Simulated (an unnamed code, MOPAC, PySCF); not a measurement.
## Lattice parameter a of diamond-structure Ge: levels of theory against measurement

Reference value: 5.644 Å (measured, static lattice: zero-point anharmonic expansion removed; as tabulated in Mejia-Rodriguez and Trickey (2018), arXiv:1807.09216).

Q: What do MNDO semi-empirical Hartree-Fock (MOPAC), LDA, PBE, PBEsol-D3(BJ), PBE0, MP2, CCSD(T) give, and how far is each from the reference?

A: 
```csv
level (code),value (Å),error (%)
MNDO semi-empirical Hartree-Fock (MOPAC),5.659,+0.27
LDA (unnamed code),5.621,-0.41
PBE (unnamed code),5.761,+2.07
PBEsol-D3(BJ) (unnamed code),5.624,-0.35
PBE0 (unnamed code),5.678,+0.60
MP2 (PySCF),5.659 ± 0.02,+0.27
CCSD(T) (PySCF),5.684 ± 0.02,+0.71
```

Once the reference is moved by up to 0.10 % (a margin picked here for doubts on the reference and the settings) and values within 0.10 % count as equal, and with the ± bars left aside, the nearest can be MNDO semi-empirical Hartree-Fock (MOPAC) (+0.27 %), MP2 (+0.27 %), PBEsol-D3(BJ) (-0.35 %) or LDA (-0.41 %). Farthest off among them: PBE (+2.07 %). The bars of ± 0.02 Å are wider than that margin, so CCSD(T) could also be among the nearest. Within 1 % by the central values: MNDO semi-empirical Hartree-Fock (MOPAC), LDA, PBEsol-D3(BJ), PBE0, MP2, CCSD(T).

A ± on a computed value is a rough bar: the spread of its extrapolation, a floor set from checks against published values, or a statistical error. MNDO semi-empirical Hartree-Fock (MOPAC): the method was fitted mainly to molecules. MNDO semi-empirical Hartree-Fock (MOPAC): the run uses a supercell at the zone centre in place of a k mesh. Cutoffs and k meshes differ between the levels. The unnamed code's density-functional and Hartree–Fock values are scalar-relativistic unless marked +SOC, with PAW data made under PBE.

Differences are worked out from the printed values.

The unnamed code is a first-principles code.
